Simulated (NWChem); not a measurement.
**HNO (nitroxyl): PBE0/def2-TZVPPD**

Aim: the energy change on altering one bond length of HNO (nitroxyl) at PBE0/def2-TZVPPD, from 2 runs. The job is set up through an ASE script.

Program for the calculation: NWChem 7.3.0.

3 further runs of the same task are left out: 3 set aside as unsound or not needed. Runs told in other sessions of the task aren't counted.

**The experiment to reproduce.**

From NIST CCCBDB, for the gas: dipole moment 1.67 D.

The results are compared with them further down.

## (1) Starting point

The species is HNO (3 atoms), meant as a singlet with charge 0. As SMILES, `N=O`. Geometry: relaxed at PBE0-D4/def2-TZVP.

Bond lengths: N1–O2 1.190 Å, N1–H3 1.063 Å. Angles: O2–N1–H3 108.9°.

## (2) Energy and forces at PBE0/def2-TZVPPD

Input file run.py:

```python
from ase import Atoms
from ase.calculators.nwchem import NWChem

molecule = Atoms(['N', 'O', 'H'], positions=[
    [-0.283700, 0.312790, -0.117160],
    [0.755300, 0.397200, 0.456500],
    [-0.471600, -0.709980, -0.339350],
])

calc = NWChem(
    label='hno',
    theory='dft',
    memory='2200 mb',
    basis='def2-TZVPPD',
    basispar='spherical bse',
    dft={'xc': 'pbe0', 'mult': '1', 'grid': 'fine', 'convergence': 'energy 1e-08', 'iterations': '100', 'mulliken': None},
)
molecule.calc = calc

forces = molecule.get_forces()
print("Total energy (eV):", round(molecule.get_potential_energy(), 6))
print("forces (eV/A):")
for s, f in zip(molecule.symbols, forces):
    print(f"{s:2s} {f[0]:10.5f} {f[1]:10.5f} {f[2]:10.5f}")
print("dipole (e A):", molecule.get_dipole_moment().round(4))
```

Started as:

```bash
$ export ASE_NWCHEM_COMMAND="nwchem PREFIX.nwi > PREFIX.nwo"
$ python run.py
```

The program printed:

```text
Total energy (eV): -3548.027818
forces (eV/A):
N    -0.01913   -0.08598   -0.02047
O     0.00365    0.00051    0.00206
H     0.01548    0.08546    0.01841
dipole (e A): [-0.1263 -0.2975 -0.1035]
```

The calculator wrote hno.nwi:

```
title "hno"

permanent_dir hno

scratch_dir hno

start hno

geometry units angstrom nocenter noautosym noautoz
  N  -2.8370000000000001e-01 3.1279000000000001e-01 -1.1716000000000000e-01
  O  7.5529999999999997e-01 3.9720000000000000e-01 4.5650000000000002e-01
  H  -4.7160000000000002e-01 -7.0998000000000006e-01 -3.3934999999999998e-01
end

memory 2200 mb

basis spherical bse noprint
   * library def2-TZVPPD
end

dft
  xc pbe0
  mult 1
  grid fine
  convergence energy 1e-08
  iterations 100
  mulliken
end

task dft gradient
```

hno.nwo:

```text
Northwest Computational Chemistry Package (NWChem) 7.3.0
             --------------------------------------------------------

           Job information
           ---------------

    nwchem branch   = 7.3.0
    use scalapack   = T
    input           = hno.nwi
    prefix          = hno.
    data base       = hno/hno.db
    status          = startup
    nproc           =        1

           Memory information
           ------------------

    heap     =     72089596 doubles =      550.0 Mbytes
    stack    =     72089601 doubles =      550.0 Mbytes
    global   =    144179200 doubles =     1100.0 Mbytes (distinct from heap & stack)
    total    =    288358397 doubles =     2200.0 Mbytes
    verify   = yes
    hardfail = no

           Directory information
           ---------------------

  0 permanent = hno
  0 scratch   = hno

                                NWChem Input Module
                                -------------------

                                        hno
                                        ---

 Scaling coordinates for geometry "geometry" by  1.889725989
 (inverse scale =  0.529177249)

                             Geometry "geometry" -> ""
                             -------------------------

 Output coordinates in angstroms (scale by  1.889725989 to convert to a.u.)

  No.       Tag          Charge          X              Y              Z
 ---- ---------------- ---------- -------------- -------------- --------------
    1 N                    7.0000    -0.28370000     0.31279000    -0.11716000
    2 O                    8.0000     0.75530000     0.39720000     0.45650000
    3 H                    1.0000    -0.47160000    -0.70998000    -0.33935000

      Atomic Mass
      -----------

      N                 14.003070
      O                 15.994910
      H                  1.007825

 Effective nuclear repulsion energy (a.u.)      30.6971939337

[... 50 lines left out ...]
  convergence criterion.
[... 17 lines left out ...]
          Convergence on energy requested:  1.00D-08
[... 1 line left out ...]
          Convergence on gradient requested:  5.00D-04
[... 23 lines left out ...]
          Convergence Information
[... 2 lines left out ...]
          total energy or number of iterations.
[... 27 lines left out ...]
 1-e energy   =    -238.085033
[... 25 lines left out ...]
   convergence    iter        energy       DeltaE   RMS-Dens  Diis-err    time
[... 14 lines left out ...]
      One electron energy =     -238.549708865096
[... 1 line left out ...]
    Exchange-Corr. energy =      -15.616270757884
[... 6 lines left out ...]
                       DFT Final Molecular Orbital Analysis
[... 720 lines left out ...]
          Convergence on density requested:  1.00D-05
[... 22 lines left out ...]
          Spatial weights used:  Erf1
[... 1 line left out ...]
          Convergence Information
          -----------------------
          Convergence aids based upon iterative change in
          total energy or number of iterations.
          Levelshifting, if invoked, occurs when the
          HOMO/LUMO gap drops below (HL_TOL):  1.00D-02
          DIIS, if invoked, will attempt to extrapolate
          using up to (NFOCK): 10 stored Fock matrices.

                    Damping( 0%)  Levelshifting(0.5)       DIIS
                  --------------- ------------------- ---------------
          dE  on:    start            ASAP                start
          dE off:    2 iters        100 iters           100 iters

      Screening Tolerance Information
      -------------------------------
          Density screening/tol_rho:  1.00D-11
          AO Gaussian exp screening on grid/accAOfunc:  18
          CD Gaussian exp screening on grid/accCDfunc:  20
          XC Gaussian exp screening on grid/accXCfunc:  20
          Schwarz screening/accCoul:  1.00D-09

                            NWChem DFT Gradient Module
                            --------------------------

                                        hno

  charge          =   0.00
  wavefunction    = closed shell

                         DFT ENERGY GRADIENTS

    atom               coordinates                        gradient
                 x          y          z           x          y          z
   1 N      -0.536115   0.591087  -0.221400    0.000372   0.001672   0.000398
   2 O       1.427310   0.750599   0.862660   -0.000071  -0.000010  -0.000040
   3 H      -0.891195  -1.341668  -0.641279   -0.000301  -0.001662  -0.000358

                 ----------------------------------------
                 |  Time  |  1-e(secs)   |  2-e(secs)   |
                 ----------------------------------------
                 |  CPU   |       0.00   |       3.57   |
                 ----------------------------------------
                 |  WALL  |       0.00   |       3.57   |
                 ----------------------------------------

 Task  times  cpu:        8.8s     wall:        8.8s
 Total times  cpu:        8.9s     wall:        8.9s
```

Wall time 9.9 s (1 thread of AMD EPYC 9B45 (Zen 5), shared host); peak memory 0.12 GiB.

## (3) The distorted shape: the energy at PBE0/def2-TZVPPD

Input file run.py:

```python
from ase import Atoms
from ase.calculators.nwchem import NWChem

system = Atoms(['N', 'O', 'H'], positions=[
    [-0.227324, 0.619652, -0.050496],
    [0.811676, 0.704062, 0.523164],
    [-0.471600, -0.709980, -0.339350],
])

calc = NWChem(
    label='mol',
    theory='dft',
    memory='2200 mb',
    basis='def2-TZVPPD',
    basispar='spherical bse',
    dft={'xc': 'pbe0', 'mult': '1', 'grid': 'fine', 'convergence': 'energy 1e-08', 'iterations': '100', 'mulliken': None},
    task='energy',
)
system.calc = calc

print(f"energy = {system.get_potential_energy():.6f} eV")
print("dipole (e A):", system.get_dipole_moment().round(4))
```

Started as:

```bash
$ export ASE_NWCHEM_COMMAND="nwchem PREFIX.nwi > PREFIX.nwo"
$ python run.py
```

The program printed:

```text
energy = -3547.270600 eV
dipole (e A): [-0.0534 -0.1467 -0.0462]
```

The calculator wrote mol.nwi:

```
title "mol"

permanent_dir mol

scratch_dir mol

start mol

geometry units angstrom nocenter noautosym noautoz
  N  -2.2732400000000000e-01 6.1965199999999998e-01 -5.0495999999999999e-02
  O  8.1167599999999995e-01 7.0406199999999997e-01 5.2316399999999996e-01
  H  -4.7160000000000002e-01 -7.0998000000000006e-01 -3.3934999999999998e-01
end

memory 2200 mb

basis spherical bse noprint
   * library def2-TZVPPD
end

dft
  xc pbe0
  mult 1
  grid fine
  convergence energy 1e-08
  iterations 100
  mulliken
end

task dft energy
```

mol.nwo:

```text
Northwest Computational Chemistry Package (NWChem) 7.3.0
             --------------------------------------------------------

           Job information
           ---------------

    nwchem branch   = 7.3.0
    use scalapack   = T
    input           = mol.nwi
    prefix          = mol.
    data base       = mol/mol.db
    status          = startup
    nproc           =        1

           Memory information
           ------------------

    heap     =     72089596 doubles =      550.0 Mbytes
    stack    =     72089601 doubles =      550.0 Mbytes
    global   =    144179200 doubles =     1100.0 Mbytes (distinct from heap & stack)
    total    =    288358397 doubles =     2200.0 Mbytes
    verify   = yes
    hardfail = no

           Directory information
           ---------------------

  0 permanent = mol
  0 scratch   = mol

                                NWChem Input Module
                                -------------------

                                        mol
                                        ---

 Scaling coordinates for geometry "geometry" by  1.889725989
 (inverse scale =  0.529177249)

                             Geometry "geometry" -> ""
                             -------------------------

 Output coordinates in angstroms (scale by  1.889725989 to convert to a.u.)

  No.       Tag          Charge          X              Y              Z
 ---- ---------------- ---------- -------------- -------------- --------------
    1 N                    7.0000    -0.22732400     0.61965200    -0.05049600
    2 O                    8.0000     0.81167600     0.70406200     0.52316400
    3 H                    1.0000    -0.47160000    -0.70998000    -0.33935000

      Atomic Mass
      -----------

      N                 14.003070
      O                 15.994910
      H                  1.007825

 Effective nuclear repulsion energy (a.u.)      29.6057139119

            Nuclear Dipole moment (a.u.)
[... 38 lines left out ...]
  convergence criterion.
[... 1 line left out ...]
  convergence criterion.
[... 15 lines left out ...]
          Convergence on energy requested:  1.00D-08
          Convergence on density requested:  1.00D-05
          Convergence on gradient requested:  5.00D-04
[... 21 lines left out ...]
          Spatial weights used:  Erf1
[... 1 line left out ...]
          Convergence Information
[... 1 line left out ...]
          Convergence aids based upon iterative change in
          total energy or number of iterations.
[... 53 lines left out ...]
   convergence    iter        energy       DeltaE   RMS-Dens  Diis-err    time
[... 11 lines left out ...]
         Total DFT energy =     -130.359791168872
      One electron energy =     -236.274694511136
           Coulomb energy =       91.811850663473
    Exchange-Corr. energy =      -15.502661233127
 Nuclear repulsion energy =       29.605713911917
[... 5 lines left out ...]
                       DFT Final Molecular Orbital Analysis
[... 664 lines left out ...]
     ---------------------------------------------
      Total Density - Mulliken Population Analysis
     ---------------------------------------------

    Atom       Charge   Shell Charges
 -----------   ------   -------------------------------------------------------
    1 N    7     6.92   0.82  1.15  0.64  0.90  0.29  0.02  1.31  1.28  0.40  0.02  0.07  0.00  0.01
    2 O    8     8.15   0.79  1.18  0.62  0.97  0.34  0.00  1.83  1.76  0.59  0.01  0.01  0.04  0.01  0.00
    3 H    1     0.93   0.20  0.49  0.20  0.00  0.02  0.01  0.00

     -------------------------------------------
      Total Density - Lowdin Population Analysis
     -------------------------------------------

    Atom       Charge   Shell Charges
 -----------   ------   -------------------------------------------------------
    1 N    7     6.98   0.90  1.07  0.52  0.48  0.23  0.11  1.18  1.33  0.59  0.02  0.25  0.26  0.04
    2 O    8     8.07   0.88  1.09  0.55  0.58  0.29  0.11  1.69  1.75  0.69  0.10  0.01  0.10  0.24  0.01
    3 H    1     0.95   0.20  0.35  0.16  0.01  0.08  0.13  0.02

 center of mass
 --------------
 x =   0.56828417 y =   1.17158769 z =   0.44606594

 moments of inertia (a.u.)
 ------------------
          16.775776551965          -6.159350525370         -17.545190997078
          -6.159350525370          41.008302496567          -4.137786056119
         -17.545190997078          -4.137786056119          37.771976709399

     Multipole analysis of the density
     ---------------------------------

     L   x y z        total         alpha         beta         nuclear
     -   - - -        -----         -----         ----         -------
     0   0 0 0     -0.000000     -8.000000     -8.000000     16.000000

     1   1 0 0     -0.100991     -4.236749     -4.236749      8.372507
[... 8 lines of this table left out ...]
     2   0 0 2     -8.367863     -8.331030     -8.331030      8.294197

 Task  times  cpu:        4.0s     wall:        4.0s
 Total times  cpu:        4.0s     wall:        4.0s
```

It took 4.8 s on 1 thread of AMD EPYC 9B45 (Zen 5), shared host; peak memory 0.11 GiB.

## (4) Outcome

At PBE0/def2-TZVPPD:

| quantity | value |
| --- | --- |
| first shape: total energy | -130.38762 Eh |
| first shape: dipole moment | 1.63 D |
| first shape: HOMO energy | -7.11 eV |
| first shape: LUMO energy | -2.82 eV |
| first shape: HOMO–LUMO gap | 4.29 eV |
| first shape: largest force on an atom | 0.090 eV/Å |
| distorted shape: total energy | -130.35979 Eh |
| distorted shape: dipole moment | 0.78 D |
| distorted shape: HOMO energy | -7.23 eV |
| distorted shape: LUMO energy | -3.03 eV |
| distorted shape: HOMO–LUMO gap | 4.20 eV |
| energy change with the N1–H3 bond stretched from 1.063 to 1.382 Å | 0.757 eV |

In words: With the N1–H3 bond stretched from 1.063 to 1.382 Å the energy rises by 0.76 eV (17.5 kcal/mol). Mulliken charges (first shape) run from -0.19 on O2 to +0.15 on H3; in a basis this large or diffuse they mean little. The measured dipole moment is 1.67 D (NIST CCCBDB); the computed value is 0.04 D (2.4 %) too low. Mulliken charges (distorted shape) run from -0.15 on O2 to +0.08 on N1; in a basis this large or diffuse they mean little.
